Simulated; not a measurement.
# AlSiH (triplet): one geometry, many settings at distance Si1–Al2 = 6.314 Å, part 2 of 2

Gaussian basis; the settings change from run to run.

## 6. BCCD on UHF/6-31G

Input file in.yaml:

```yaml
crystal:
  periodic: [false, false, false]
  atoms:
    - {symbol: Si, position_ang: [0.000000, -0.472507, 2.387886]}
    - {symbol: Al, position_ang: [0.000000, -0.408670, -3.925791]}
    - {symbol: H, position_ang: [0.000000, 0.881177, 1.537905]}
basis:
  gaussian: {orbitals: 6-31G}
magnetization: {spin_polarized: true, initial_magnetization: 2}
correlation: {method: bccd, electrons: valence}
```

Started as:

```console
dft run in.yaml --threads 1 --pin off --events-out ev --progress --plain --max-ram 2393MiB
```

Standard output, shortened:

```text
Functional definition: HF
  name "HF"
  cite "Fock, Z. Phys. 61, 126 (1930) doi:10.1007/BF01340294"
  parent pbe
[...]
310 factors; integrals over basis functions are off by at most 2.7e-4 eV
[...]
mean field -14455.95361156 eV, -531.2464966275 hartree, gradient 2.2e-8 eV, S^2 2.003639; 43 other end points of the search recorded, 0 dependent functions left out
determinant -14455.95361156 eV, -531.2464966275 hartree, with singles and doubles -14458.00283807 eV, -531.3218043129 hartree
determinant -14455.94304242 eV, -531.2461082188 hartree, with singles and doubles -14457.99166956 eV, -531.3213938775 hartree
determinant -14455.93784378 eV, -531.2459171723 hartree, with singles and doubles -14457.98666463 eV, -531.3212099498 hartree
determinant -14455.93351150 eV, -531.2457579639 hartree, with singles and doubles -14457.98123901 eV, -531.3210105618 hartree
[...]
determinant -14455.93784378 eV, -531.2459171723 hartree, with singles and doubles -14457.98711673 eV, -531.3212265642 hartree
determinant -14455.93351150 eV, -531.2457579639 hartree, with singles and doubles -14457.98168735 eV, -531.3210270381 hartree
determinant -14455.93299177 eV, -531.2457388642 hartree, with singles and doubles -14457.98134787 eV, -531.3210145625 hartree
determinant -14455.93000088 eV, -531.2456289509 hartree, with singles and doubles -14457.97888513 eV, -531.3209240585 hartree
10 core orbitals not correlated: weight in the atoms' cores, before any rotation towards them, 1.000 or more for the frozen orbitals, at most 0.000 for the correlated occupied ones
reference -14455.95361156 eV, -531.2464966275 hartree; 5, 3 occupied and 13, 15 virtual orbitals, 310 factors
second order -1.28989751 eV of doubles, -0.00000000 eV of singles
cycle   1  -2.05003050 eV  change   -5.6e-4 eV  update   9.7e-4
[...]
cycle   8  -2.04985332 eV  change   -9.9e-7 eV  update   7.9e-6
Total energy: -14458.00346488 eV, -531.3218273475 hartree
```

It took 16 s on 1 thread of Intel Xeon Platinum 8259CL at 2.50GHz, shared host.

From the report: ⟨S²⟩ of the determinant 2.004 (pure triplet: 2.00); correlation -2.0499 eV; largest double amplitude 0.11.

## 7. CCSD(T) on UHF/cc-pVDZ

in.yaml: that of step 6 with these lines changed.

```diff
@@ -7,4 +7,4 @@
 basis:
-  gaussian: {orbitals: 6-31G}
+  gaussian: {orbitals: cc-pVDZ}
 magnetization: {spin_polarized: true, initial_magnetization: 2}
-correlation: {method: bccd, electrons: valence}
+correlation: {method: ccsd_t, electrons: outside_noble_gas, diis_vectors: 1}
```

The command is unchanged.

Standard output, shortened:

```text
Functional definition: HF
  name "HF"
  cite "Fock, Z. Phys. 61, 126 (1930) doi:10.1007/BF01340294"
  parent pbe
[...]
411 factors; integrals over basis functions are off by at most 9.3e-4 eV
[...]
mean field -14457.46192820 eV, -531.3019262418 hartree, gradient 7.7e-8 eV, S^2 2.030522; 49 other end points of the search recorded, 0 dependent functions left out
determinant -14457.46192820 eV, -531.3019262418 hartree, with singles and doubles -14461.18436249 eV, -531.4387231789 hartree
determinant -14457.45391579 eV, -531.3016317910 hartree, with singles and doubles -14461.17719870 eV, -531.4384599141 hartree
determinant -14457.44947021 eV, -531.3014684189 hartree, with singles and doubles -14461.17346748 eV, -531.4383227945 hartree
determinant -14457.44396723 eV, -531.3012661882 hartree, with singles and doubles -14461.16796543 eV, -531.4381205977 hartree
[...]
determinant -14457.44947021 eV, -531.3014684189 hartree, with singles and doubles -14461.17369832 eV, -531.4383312778 hartree
determinant -14457.44396723 eV, -531.3012661882 hartree, with singles and doubles -14461.16822789 eV, -531.4381302431 hartree
determinant -14457.44171910 eV, -531.3011835708 hartree, with singles and doubles -14461.16638047 eV, -531.4380623515 hartree
determinant -14457.44082733 eV, -531.3011507988 hartree, with singles and doubles -14461.16561913 eV, -531.4380343730 hartree
10 core orbitals not correlated: weight in the atoms' cores, before any rotation towards them, 1.000 or more for the frozen orbitals, at most 0.000 for the correlated occupied ones
reference -14457.46192820 eV, -531.3019262418 hartree; 5, 3 occupied and 26, 28 virtual orbitals, 411 factors
second order -2.60311443 eV of doubles, -0.00000000 eV of singles
cycle   1  -3.72221582 eV  change   -1.6e-6 eV  update   7.3e-6
perturbative correction -0.06605751 eV, -0.0024275688 hartree
Total energy: -14461.25020154 eV, -531.4411427191 hartree
```

Run time: 38 s. Hardware: 1 thread of Intel Xeon Platinum 8259CL at 2.50GHz, shared host.

From the report: ⟨S²⟩ of the determinant 2.031 (pure triplet: 2.00); correlation -3.7883 eV; T1 0.016; largest double amplitude 0.11.

## 8. NEVPT4(SD)(4,5)/6-31G

Input file in.yaml:

```yaml
crystal:
  periodic: [false, false, false]
  atoms:
    - {symbol: Si, position_ang: [0.000000, -0.472507, 2.387886]}
    - {symbol: Al, position_ang: [0.000000, -0.408670, -3.925791]}
    - {symbol: H, position_ang: [0.000000, 0.881177, 1.537905]}
basis:
  gaussian: {orbitals: 6-31G}
magnetization: {spin_polarized: false, initial_magnetization: 2}
correlation: {method: fic_nevpt4_sd, electrons: all, active_space: {window: {electrons: 4, orbitals: 5}}}
```

The command is unchanged.

Standard output, shortened:

```text
Functional definition: HF
  name "HF"
  cite "Fock, Z. Phys. 61, 126 (1930) doi:10.1007/BF01340294"
  parent pbe
[...]
310 factors; integrals over basis functions are off by at most 2.7e-4 eV
[...]
mean field -14455.93328113 eV, -531.2457494981 hartree, gradient 3.5e-6 eV, S^2 2.000000; 20 other end points of the search recorded, 0 dependent functions left out
reference -14455.93328113 eV, -531.2457494981 hartree; 15, 13 occupied and 13, 15 virtual orbitals, 310 factors
state -14456.48656072 eV, -531.2660821479 hartree
state -14456.48656072 eV, -531.2660821479 hartree; corrected -14458.09487109 eV, -531.3251864639 hartree
Total energy: -14458.09487109 eV, -531.3251864639 hartree
```

Run time: 8.5 s. Hardware: 1 thread of Intel Xeon Platinum 8259CL at 2.50GHz, shared host.

From the report: 48 determinants; active occupations 1.96, 1.00, 1.00, 0.03, 0.00.

## 9. CASSCF(4,8)/def2-mTZVP

Input file in.yaml:

```yaml
crystal:
  periodic: [false, false, false]
  atoms:
    - {symbol: Si, position_ang: [0.000000, -0.472507, 2.387886]}
    - {symbol: Al, position_ang: [0.000000, -0.408670, -3.925791]}
    - {symbol: H, position_ang: [0.000000, 0.881177, 1.537905]}
basis:
  gaussian: {orbitals: def2-mTZVP}
magnetization: {spin_polarized: false, initial_magnetization: 2}
correlation: {active_space: {window: {electrons: 4, orbitals: 8}, states: [{multiplicity: 3, weights: [1, 1, 0.5, 0.5]}, {multiplicity: 5, weights: [1]}], root: 3}}
```

Launched as before.

Standard output, shortened:

```text
Functional definition: HF
  name "HF"
  cite "Fock, Z. Phys. 61, 126 (1930) doi:10.1007/BF01340294"
  parent pbe
[...]
655 factors; integrals over basis functions are off by at most 1.5e-7 eV
[...]
mean field -14457.20225439 eV, -531.2923834053 hartree, gradient 1.7e-6 eV, S^2 2.000000; 20 other end points of the search recorded, 0 dependent functions left out
reference -14457.20225439 eV, -531.2923834053 hartree; 15, 13 occupied and 32, 34 virtual orbitals, 655 factors
state -14457.94157479 eV, -531.3195529289 hartree
state -14457.92465165 eV, -531.3189310147 hartree
state -14457.91506773 eV, -531.3185788122 hartree
state -14457.90410915 eV, -531.3181760919 hartree
state -14456.28350015 eV, -531.2586198096 hartree
the orbitals are reached from a further start. From the first start the search ends at -14457.41138013 eV, -531.3000686342 hartree
Total energy: -14457.90410915 eV, -531.3181760919 hartree
```

Run time: 58 s. Hardware: 1 thread of Intel Xeon Platinum 8259CL at 2.50GHz, shared host.

From the report: 784 determinants; active occupations (of the averaged states) 1.70, 0.74, 0.62, 0.54, 0.37, 0.01, 0.01, 0.00.

## 10. CCSDT(Q) on ROHF/6-31G*

Input file in.yaml:

```yaml
crystal:
  periodic: [false, false, false]
  atoms:
    - {symbol: Si, position_ang: [0.000000, -0.472507, 2.387886]}
    - {symbol: Al, position_ang: [0.000000, -0.408670, -3.925791]}
    - {symbol: H, position_ang: [0.000000, 0.881177, 1.537905]}
basis:
  gaussian: {orbitals: "6-31G*"}
magnetization: {spin_polarized: false, initial_magnetization: 2}
correlation: {method: ccsdt_q, electrons: valence}
scf: {lower_state_search: full}
```

Same command.

Standard output, shortened:

```text
Functional definition: HF
  name "HF"
  cite "Fock, Z. Phys. 61, 126 (1930) doi:10.1007/BF01340294"
  parent pbe
[...]
593 factors; integrals over basis functions are off by at most 1.9e-7 eV
[...]
mean field -14456.32291100 eV, -531.2600681316 hartree, gradient 1.4e-6 eV, S^2 2.000000; 33 other end points of the search recorded, 0 dependent functions left out
[...]
determinant -14456.32291100 eV, -531.2600681316 hartree, with singles and doubles -14459.70324463 eV, -531.3842931011 hartree
determinant -14456.31393996 eV, -531.2597384520 hartree, with singles and doubles -14459.69520621 eV, -531.3839976949 hartree
determinant -14456.30918292 eV, -531.2595636341 hartree, with singles and doubles -14459.69126011 eV, -531.3838526783 hartree
determinant -14456.30412156 eV, -531.2593776323 hartree, with singles and doubles -14459.68613680 eV, -531.3836644000 hartree
[...]
determinant -14456.30412156 eV, -531.2593776323 hartree, with singles and doubles -14459.68654506 eV, -531.3836794034 hartree
determinant -14456.30253361 eV, -531.2593192764 hartree, with singles and doubles -14459.68537708 eV, -531.3836364811 hartree
determinant -14456.30122613 eV, -531.2592712274 hartree, with singles and doubles -14459.68447877 eV, -531.3836034687 hartree
10 core orbitals not correlated: weight in the atoms' cores, before any rotation towards them, 1.000 or more for the frozen orbitals, at most 0.000 for the correlated occupied ones
reference -14456.32291100 eV, -531.2600681316 hartree; 5, 3 occupied and 25, 27 virtual orbitals, 593 factors
second order -2.30938973 eV of doubles, -0.08667342 eV of singles
cycle   1  -3.03304805 eV  change   -6.4e-1 eV  update   8.4e-2
[...]
cycle  31  -3.45588132 eV  change   -2.4e-8 eV  update   7.8e-7
perturbative correction -0.00094594 eV, -0.0000347626 hartree
Total energy: -14459.77973826 eV, -531.3871041904 hartree
```

Run time: 60 s. Hardware: 1 thread of Intel Xeon Platinum 8259CL at 2.50GHz, shared host.

From the report: correlation -3.4568 eV; T1 0.022; largest double amplitude 0.11.

## 11. The runs in one table

Where basis and cores are those of an earlier FCI/6-31G run (-14458.0246 eV), and the state is the same kind, the miss against it is given. † marks a result that the program doubts.

```tsv
level	correlated	functions	energy (eV)	from FCI (meV)	time
CCSDT(Q) on UHF/6-31G	outside noble gas	28	-14458.0234	1.3	64 s
BCCD/STO-3G (beside a point charge, on r2SCAN orbitals) †	valence	19	-14285.2787		16 s
CCSDT(Q)/B/6-31G (on r2SCAN orbitals)	outside noble gas	28	-14457.9676	57.0	82 s
CCSDT on ROHF/6-31G	outside noble gas	28	-14458.0215	3.1	22 s
BCCD on UHF/6-31G	valence	28	-14458.0035	21.1	16 s
CCSD(T) on UHF/cc-pVDZ	outside noble gas	41	-14461.2502		38 s
NEVPT4(SD)(4,5)/6-31G	all	28	-14458.0949		8.5 s
CASSCF(4,8)/def2-mTZVP (excited root 3 of an average)		47	-14457.9041		58 s
CCSDT(Q) on ROHF/6-31G*	valence	40	-14459.7797		60 s
```

## 12. Outcome

This closing draws on all 2 parts.

| quantity | value |
| --- | --- |
| runs | 9 |
| quickest | NEVPT4(SD)(4,5)/6-31G, 8.5 s |
| slowest | CCSDT(Q)/B/6-31G (on r2SCAN orbitals), 82 s |

What this shows: Total energies in different bases, with other cores or another treatment of relativity can't be set against each other. CCSDT(Q)/B/6-31G (on r2SCAN orbitals) took 10 times as long as NEVPT4(SD)(4,5)/6-31G; the jobs differ in more than the method. Among the correlated runs with a miss given, it spans +1 to +57 meV. Cores frozen from Kohn-Sham orbitals shift the total energy.
